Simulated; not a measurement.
**NaF, first-principles data**

NaF:
```xyz
2
Lattice="0.0000 2.3191 2.3191 2.3191 0.0000 2.3191 2.3191 2.3191 0.0000" Properties=species:S:1:pos:R:3 pbc="T T T"
Na     0.0000     0.0000     0.0000
F      2.3191     2.3191     2.3191
```

Space group Fm-3m (No. 225), rock salt; conventional cell a = b = c = 4.6382 Å, α = β = γ = 90.00°.

Method: plane-wave PAW HSE06. Structure relaxed to zero pressure with the same functional. Other levels are named where they apply.

Cell and energy:

* **Volume per atom**: 12.47 Å³
* **Density**: 2.80 g/cm³

Electronic structure:

- Band gap = 8.46 eV (direct)
- Valence-band maximum = at Γ
- Conduction-band minimum = at Γ

Mechanics:

- Bulk modulus (Birch–Murnaghan fit) = 49.3 GPa
- Pressure derivative B′ = 4.6

Charges:

* **Bader charges**: Na +0.89, F -0.89 e

Measured values beside these (the calculation is for a static lattice, so differences also hold thermal and zero-point effects unless the basis says static lattice):

| quantity | measured | HSE06 | basis and source |
|---|---|---|---|
| gap (eV) | 11.70 | 8.46 | temperature not stated; as given in David Koller, Peter Blaha, Fabien Tran, Journal of Physics Condensed Matter (2013), arXiv:1304.4470 |
| a (Å) | 4.582 | 4.638 | static lattice; 0 K; static lattice: zero-point anharmonic expansion removed; as given in Daniel Mejia-Rodriguez, S. B. Trickey, Physical review. B. (2018), arXiv:1807.09216 |
| B₀ (GPa) | 53.1 | 49.3 | static lattice; 0 K; 0 K value with the zero-point phonon effect removed; as given in Daniel Mejia-Rodriguez, S. B. Trickey, Physical review. B. (2018), arXiv:1807.09216 |

The cell was relaxed with HSE06 under the symmetry of its start. The hybrid was solved on a coarse mesh, the path and, where they were found, the r²SCAN edge points; its band edges are the extreme levels among these.

Potentials: the later of the program's two PAW sets.
